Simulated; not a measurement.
# AlBH2 (singlet): correlated methods under varied settings at scale of all distances = 1.503

Aim: run AlBH2 (singlet) at one geometry under a spread of methods and options, and see what each costs and gives.

Computed with an electronic-structure code, Gaussian basis. Level: the settings change from run to run.

13 further runs of the same task are left out: 1 for a mislabelled method, 10 that didn't finish, 2 set aside as unsound or not needed.

## 1. The system

The geometry derives from a PBE0/def2-TZVP stationary point (not a proven minimum). All distances are scaled together.

4 atoms, charge 0, spin multiplicity 1.

Atoms are counted from 1 here; the program's logs count them from 0.

No contacts short enough for the rule that draws bonds.

## 2. CASSCF(2,8)/6-31G*

in.yaml

```yaml
crystal:
  periodic: [false, false, false]
  atoms:
    - {symbol: B, position_ang: [0.000000, 0.000000, 2.231632]}
    - {symbol: Al, position_ang: [0.000000, 0.000000, -1.135765]}
    - {symbol: H, position_ang: [0.000000, 1.510485, 3.233586]}
    - {symbol: H, position_ang: [0.000000, -1.510485, 3.233586]}
basis:
  gaussian: {orbitals: "6-31G*"}
correlation: {active_space: {window: {electrons: 2, orbitals: 8}}}
accuracy: high
output: {forces: true}
```

Run with:

```bash
$ dft run in.yaml --threads 1 --pin off --events-out ev --progress --plain --max-ram 2393MiB
```

What it wrote:

```text
Functional definition: HF
  name "HF"
  cite "Fock, Z. Phys. 61, 126 (1930) doi:10.1007/BF01340294"
  parent pbe
  exchange = exact_x
  correlation = 0
707 factors; integrals over basis functions are off by at most 3.5e-9 eV
mean field evaluation 1: about -7276.1824 eV, gradient 1.1e1 eV
mean field evaluation 2: about -7276.1831 eV, gradient 1.1e1 eV
mean field evaluation 4: about -7277.8418 eV, gradient 1.8e0 eV
mean field evaluation 8: about -7277.8949 eV, gradient 6.0e-2 eV
mean field evaluation 16: about -7269.4477 eV, gradient 1.5e1 eV
mean field -7277.89495757 eV, -267.4577065565 hartree, gradient 8.1e-8 eV, S^2 0.000000; 1 other end points of the search recorded, 0 dependent functions left out
reference -7277.89495757 eV, -267.4577065565 hartree; 10, 10 occupied and 28, 28 virtual orbitals, 707 factors
state -7278.78716864 eV, -267.4904947083 hartree
the calculation of the forces begins
Total energy: -7278.78716864 eV, -267.4904947083 hartree
Atom 0 at     0.000000     0.000000     2.231632 Å, force     0.000000    -0.000000     2.612876 eV/Å
Atom 1 at     0.000000     0.000000    -1.135765 Å, force    -0.000000     0.000000     1.454583 eV/Å
Atom 2 at     0.000000     1.510485     3.233586 Å, force     0.000000    -3.356996    -2.033729 eV/Å
Atom 3 at     0.000000    -1.510485     3.233586 Å, force    -0.000000     3.356996    -2.033729 eV/Å
Dipole moment:     0.000000    -0.000000    -1.289708 e Å
```

It took 3.8 s on 1 thread of Arm Neoverse V2, shared host.

From the report: 64 determinants; active occupations 1.89, 0.08, 0.02, 0.01, 0.00, 0.00, 0.00, 0.00.

## 3. CISDT/6-31G

Edit in.yaml of step 2 so:

```diff
@@ -8,5 +8,4 @@
 basis:
-  gaussian: {orbitals: "6-31G*"}
-correlation: {active_space: {window: {electrons: 2, orbitals: 8}}}
-accuracy: high
-output: {forces: true}
+  gaussian: {orbitals: 6-31G}
+hamiltonian: {pseudopotentials: {relativity: none}}
+correlation: {active_space: {ras: {orbitals: [4, 0, 16], electrons: 8, max_holes: 3, max_particles: 3}, fixed_orbitals: true}}
```

Launched as before.

What it wrote:

```text
Functional definition: HF
  name "HF"
  cite "Fock, Z. Phys. 61, 126 (1930) doi:10.1007/BF01340294"
  parent pbe
  exchange = exact_x
  correlation = 0
328 factors; integrals over basis functions are off by at most 2.6e-4 eV
mean field evaluation 1: about -7276.0604 eV, gradient 1.1e1 eV
mean field evaluation 2: about -7276.0607 eV, gradient 1.1e1 eV
mean field evaluation 4: about -7277.6636 eV, gradient 1.7e0 eV
mean field evaluation 8: about -7277.7111 eV, gradient 1.1e-3 eV
mean field evaluation 16: about -7271.0055 eV, gradient 8.2e-2 eV
mean field -7277.71108335 eV, -267.4509493035 hartree, gradient 2.4e-6 eV, S^2 0.000000; 1 other end points of the search recorded, 0 dependent functions left out
reference -7277.71108335 eV, -267.4509493035 hartree; 10, 10 occupied and 16, 16 virtual orbitals, 328 factors
state -7281.30475823 eV, -267.5830144191 hartree
Total energy: -7281.30475823 eV, -267.5830144191 hartree
```

Run time: 0.87 s. Hardware: 1 thread of Arm Neoverse V2, shared host.

From the report: 28,313 determinants.

## 4. BCCD(T)/cc-pVDZ

in.yaml

```yaml
crystal:
  periodic: [false, false, false]
  atoms:
    - {symbol: B, position_ang: [0.000000, 0.000000, 2.231632]}
    - {symbol: Al, position_ang: [0.000000, 0.000000, -1.135765]}
    - {symbol: H, position_ang: [0.000000, 1.510485, 3.233586]}
    - {symbol: H, position_ang: [0.000000, -1.510485, 3.233586]}
basis:
  gaussian: {orbitals: cc-pVDZ}
magnetization: {spin_polarized: false}
hamiltonian: {xc: {name: PBE}}
correlation: {method: bccd_t, electrons: all}
accuracy: high
```

The command is unchanged.

What it wrote, cut to the lines that bear on the results:

```text
Functional definition: PBE
  name "PBE"
  cite "Perdew, Burke & Ernzerhof, Phys. Rev. Lett. 77, 3865 (1996) doi:10.1103/PhysRevLett.77.3865"
  parent pbe
[...]
851 factors; integrals over basis functions are off by at most 3.6e-9 eV
[...]
mean field -7293.39064343 eV, -268.0271625084 hartree, gradient 2.4e-8 eV, S^2 0.000000; 0 other end points of the search recorded, 0 dependent functions left out
reference -7278.15650566 eV, -267.4673182712 hartree; 10, 10 occupied and 32, 32 virtual orbitals, 851 factors
second order -4.21989269 eV of doubles, -0.39488218 eV of singles
cycle   1  -5.14776740 eV  change   -5.4e-1 eV  update   1.0e-1
[...]
cycle  27  -5.59117565 eV  change  -3.3e-10 eV  update  9.6e-10
perturbative correction -0.23618072 eV, -0.0086794815 hartree
Total energy: -7283.98386203 eV, -267.6814696679 hartree
```

Run time: 3.5 s. Hardware: 1 thread of Arm Neoverse V2, shared host.

From the report: correlation -5.8274 eV; largest double amplitude 0.17.

## 5. CCSDT(Q)/B on RHF/STO-3G

Edit in.yaml of step 4 so:

```diff
@@ -8,6 +8,4 @@
 basis:
-  gaussian: {orbitals: cc-pVDZ}
+  gaussian: {orbitals: STO-3G}
 magnetization: {spin_polarized: false}
-hamiltonian: {xc: {name: PBE}}
-correlation: {method: bccd_t, electrons: all}
-accuracy: high
+correlation: {method: ccsdt_q_b, electrons: valence, diis_vectors: 1}
```

Launched as before.

What it wrote, cut to the lines that bear on the results:

```text
Functional definition: HF
  name "HF"
  cite "Fock, Z. Phys. 61, 126 (1930) doi:10.1007/BF01340294"
  parent pbe
[...]
241 factors; integrals over basis functions are off by at most 3.0e-8 eV
[...]
mean field -7185.45112510 eV, -264.0604583738 hartree, gradient 7.4e-7 eV, S^2 0.000000; 1 other end points of the search recorded, 0 dependent functions left out; unrestricted orbitals would lower it
6 core orbitals not correlated: weight in the atoms' cores, before any rotation towards them, 1.000 or more for the frozen orbitals, at most 0.000 for the correlated occupied ones
reference -7185.45112510 eV, -264.0604583738 hartree; 4, 4 occupied and 6, 6 virtual orbitals, 241 factors
second order -2.50947245 eV of doubles, -0.00000000 eV of singles
cycle   1  -3.25785331 eV  change   -7.5e-1 eV  update   1.4e-1
[...]
cycle  54  -4.11117570 eV  change   -1.1e-7 eV  update   3.8e-7
perturbative correction -0.01519376 eV, -0.0005583605 hartree
Total energy: -7189.57749456 eV, -264.2120996544 hartree
```

It took 0.45 s on 1 thread of Arm Neoverse V2, shared host.

From the report: correlation -4.1264 eV; T1 0.056; largest double amplitude 0.20.

## 6. BCCD on RHF/cc-pVDZ

Edit in.yaml of step 5 so:

```diff
@@ -8,4 +8,5 @@
 basis:
-  gaussian: {orbitals: STO-3G}
+  gaussian: {orbitals: cc-pVDZ}
 magnetization: {spin_polarized: false}
-correlation: {method: ccsdt_q_b, electrons: valence, diis_vectors: 1}
+correlation: {method: bccd, electrons: valence}
+scf: {lower_state_search: off}
```

Launched as before.

What it wrote, cut to the lines that bear on the results:

```text
Functional definition: HF
  name "HF"
  cite "Fock, Z. Phys. 61, 126 (1930) doi:10.1007/BF01340294"
  parent pbe
[...]
405 factors; integrals over basis functions are off by at most 1.0e-3 eV
[...]
mean field -7278.66416268 eV, -267.4859743226 hartree, gradient 2.2e-6 eV, S^2 0.000000; 0 other end points of the search recorded, 0 dependent functions left out
6 core orbitals not correlated: weight in the atoms' cores, before any rotation towards them, 1.000 or more for the frozen orbitals, at most 0.000 for the correlated occupied ones
reference -7278.66416268 eV, -267.4859743226 hartree; 4, 4 occupied and 32, 32 virtual orbitals, 405 factors
second order -3.68335653 eV of doubles, -0.00000000 eV of singles
cycle   1  -4.45763206 eV  change   -7.7e-1 eV  update   1.1e-1
[...]
cycle  13  -4.94361818 eV  change   -3.9e-6 eV  update   3.3e-6
Total energy: -7283.60778086 eV, -267.6676489398 hartree
Checks for a lower state left out: stability, starts, cluster_reference, orbital_swaps, neighbouring_geometries, increment
```

It took 0.33 s on 1 thread of Arm Neoverse V2, shared host.

From the report: correlation -4.9436 eV; largest double amplitude 0.17.

## 7. BCCD on UHF/def2-SVP

Edit in.yaml of step 6 so:

```diff
@@ -8,5 +8,5 @@
 basis:
-  gaussian: {orbitals: cc-pVDZ}
-magnetization: {spin_polarized: false}
-correlation: {method: bccd, electrons: valence}
-scf: {lower_state_search: off}
+  gaussian: {orbitals: def2-SVP}
+magnetization: {spin_polarized: true, initial_magnetization: 0}
+correlation: {method: bccd, electrons: outside_noble_gas, diis_vectors: 4}
+accuracy: high
```

The command is unchanged.

What it wrote, cut to the lines that bear on the results:

```text
Functional definition: HF
  name "HF"
  cite "Fock, Z. Phys. 61, 126 (1930) doi:10.1007/BF01340294"
  parent pbe
[...]
797 factors; integrals over basis functions are off by at most 3.8e-9 eV
[...]
mean field -7275.92785820 eV, -267.3854169878 hartree, gradient 2.3e-8 eV, S^2 0.668852; 28 other end points of the search recorded, 0 dependent functions left out
determinant -7275.92785820 eV, -267.3854169878 hartree, with singles and doubles -7280.44287017 eV, -267.5513406175 hartree
determinant -7275.51447102 eV, -267.3702252892 hartree, with singles and doubles -7279.55557188 eV, -267.5187330066 hartree
determinant -7275.43405248 eV, -267.3672699622 hartree, with singles and doubles -7279.46135217 eV, -267.5152704963 hartree
determinant -7274.65309837 eV, -267.3385704281 hartree, with singles and doubles -7278.85870096 eV, -267.4931234727 hartree
[...]
determinant -7273.27021161 eV, -267.2877502771 hartree, with singles and doubles -7276.32615943 eV, -267.4000542881 hartree
determinant -7273.16784116 eV, -267.2839882323 hartree, with singles and doubles -7277.32944764 eV, -267.4369244496 hartree
determinant -7273.14911045 eV, -267.2832998915 hartree, with singles and doubles -7278.29413271 eV, -267.4723759721 hartree
determinant -7272.55668478 eV, -267.2615286496 hartree, with singles and doubles -7276.67993640 eV, -267.4130553518 hartree
6 core orbitals not correlated: weight in the atoms' cores, before any rotation towards them, 1.000 or more for the frozen orbitals, at most 0.000 for the correlated occupied ones
reference -7275.92785820 eV, -267.3854169878 hartree; 4, 4 occupied and 32, 32 virtual orbitals, 797 factors
second order -2.97934875 eV of doubles, -0.00000000 eV of singles
cycle   1  -4.59432716 eV  change   -7.9e-2 eV  update   5.4e-2
[...]
cycle  45  -4.56505934 eV  change  -3.0e-10 eV  update  9.5e-10
Total energy: -7280.49291754 eV, -267.5531798242 hartree
```

It took 12 s on 1 thread of Arm Neoverse V2, shared host.

From the report: ⟨S²⟩ of the determinant 0.669 (pure singlet: 0.00); correlation -4.5651 eV; largest double amplitude 0.17. The determinant is far from a pure spin state, so its energy mixes those of several spin states (harmless only where they are near-degenerate, as at dissociation).

## 8. The runs in one table

Where basis and cores are those of an earlier RCCSDT(Q)/cc-pVDZ run (-7283.9168 eV), and the state is the same kind, the miss against it is given.

```
                            level         correlated  functions  energy (eV)  from RCCSDT(Q) (meV)    time
               CASSCF(2,8)/6-31G*                            38   -7278.7872                         3.8 s
                      CISDT/6-31G  outside noble gas         26   -7281.3048                        0.87 s
BCCD(T)/cc-pVDZ (on PBE orbitals)                all         42   -7283.9839                         3.5 s
         CCSDT(Q)/B on RHF/STO-3G            valence         16   -7189.5775                        0.45 s
              BCCD on RHF/cc-pVDZ            valence         42   -7283.6078                 309.0  0.33 s
             BCCD on UHF/def2-SVP  outside noble gas         42   -7280.4929                          12 s
```

## 9. Summary of results

| quantity | value |
| --- | --- |
| runs | 6 |
| quickest | BCCD on RHF/cc-pVDZ, 0.33 s |
| slowest | BCCD on UHF/def2-SVP, 12 s |

**Reading.** Total energies in different bases, with other cores or another treatment of relativity can't be set against each other. BCCD on UHF/def2-SVP took 35 times as long as BCCD on RHF/cc-pVDZ; the jobs differ in more than the method.
